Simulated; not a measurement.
# bcc Mo, work function of the (100) face

Reference value: 4.45 eV (measured, temperature not stated; as tabulated in Tran et al. (2019), arXiv:1902.07811).

Question: What do PBE, PBEsol, r²SCAN, HSE06 give, and how far is each from the reference?

Answer: 
| level (code) | value (eV) | difference (eV) |
|---|---|---|
| PBE | 3.85 | -0.60 |
| PBEsol | 3.96 | -0.49 |
| r²SCAN | 3.77 | -0.68 |
| HSE06 | 3.62 | -0.83 |

Of the ranked levels PBEsol (-0.49 eV) comes nearest. Farthest off among the semilocal levels: r²SCAN (-0.68 eV). HSE06 comes out lower still (-0.83 eV), but on a coarse k mesh, so its place is not settled. Every level misses the reference by more than 0.2 eV. Even the nearest is off by 0.49 eV. All 4 levels lie below the reference.

Computed faces are unreconstructed. HSE06 was run on a coarse k mesh: exact exchange on metals is sensitive to the mesh and can open a false gap, so its value is rough. Values are at the level's own relaxed cell; HSE06 at the r²SCAN cell. The program's density-functional and Hartree–Fock values are scalar-relativistic unless marked +SOC, with PAW data made under PBE.

Differences are worked out from the printed values.

The program is a first-principles code.
